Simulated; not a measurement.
Property card for V

V:
```cif
data_V2
_chemical_formula_sum 'V2'
_space_group_name_H-M_alt 'Im-3m'
_space_group_IT_number 229
_space_group_name_Hall '-I 4 2 3'
_cell_length_a 2.92595
_cell_length_b 2.92595
_cell_length_c 2.92595
_cell_angle_alpha 90.000
_cell_angle_beta 90.000
_cell_angle_gamma 90.000
loop_
_atom_site_label
_atom_site_type_symbol
_atom_site_symmetry_multiplicity
_atom_site_Wyckoff_symbol
_atom_site_fract_x
_atom_site_fract_y
_atom_site_fract_z
_atom_site_occupancy
V1 V 2 a 0.00000 0.00000 0.00000 1
```
(The calculation used a cell of 1 atom; values per cell refer to that cell.)

Space group Im-3m (No. 229), bcc (W type); conventional cell a = 2.9260 Å, b = 2.9260 Å, c = 2.9260 Å, α = 90.00°, β = 90.00°, γ = 90.00°.

Method: plane-wave PAW LDA. The cell and atoms are relaxed at this level. Other levels are named where they apply.

Cell and energy:

- Volume per atom: 12.52 Å³
- Density: 6.75 g/cm³

Electronic structure:

* **Electronic character**: metallic (no gap)
* **Density of states at the Fermi level**: 1.7 states/eV per atom (mean over ±0.08 eV)

Mechanics:

* **Bulk modulus (Birch–Murnaghan fit)**: 210 GPa
* **Pressure derivative B′**: 3.8
* **Elastic constants (relaxed ions, GPa)**: C11 = 314, C12 = 158, C44 = 11.4
* **Mechanical stability**: stable (all eigenvalues of C positive)
* **Hill bulk and shear moduli**: 210 and 27.6 GPa
* **Young's modulus**: 79.4 GPa
* **Poisson's ratio**: 0.44
* **Debye temperature from the elastic constants**: 295 K

Measured values beside these (the calculation is for a static lattice, so differences also hold thermal and zero-point effects unless the basis says static lattice):

| quantity | measured | LDA | basis and source |
|---|---|---|---|
| a (Å) | 3.021 | 2.926 | static lattice; 0 K; static lattice: zero-point anharmonic expansion removed; as given in Daniel Mejia-Rodriguez, S. B. Trickey, Physical review. B. (2018), arXiv:1807.09216 |
| B₀ (GPa) | 161 | 210 | static lattice; 0 K; corrected for temperature and zero-point phonon effects; as given in H. Levämäki, M. P. J. Punkkinen, K. Kokko et al., Physical Review B (2014), arXiv:1402.3671 |
| C11 (GPa) | 232 | 314 | 0 K or low temperature; 0 K; extrapolated to 0 K; zero-point effects included; as given in Rui Wang, Xiaoxiao Ma, Linfeng Zhang et al., Physical Review Materials (2022), arXiv:2209.12322 |
| C12 (GPa) | 119 | 158 | 0 K or low temperature; 0 K; extrapolated to 0 K; zero-point effects included; as given in Rui Wang, Xiaoxiao Ma, Linfeng Zhang et al., Physical Review Materials (2022), arXiv:2209.12322 |
| C44 (GPa) | 46.0 | 11.4 | 0 K or low temperature; 0 K; extrapolated to 0 K; zero-point effects included; as given in Rui Wang, Xiaoxiao Ma, Linfeng Zhang et al., Physical Review Materials (2022), arXiv:2209.12322 |

The cell was relaxed with LDA under the symmetry of its start. No spin polarisation was allowed. As this level gives no gap, shear constants depend on the k-mesh and smearing (Fermi–Dirac, 0.1 eV here). On the denser mesh and wider smearing of the elastic run this cell carries a stress of 0.4 GPa.

Potentials: the earlier of the program's two PAW sets. The files were generated under PBE; for other functionals the program regenerates the frozen cores, and for LDA and PBEsol the local potential too.
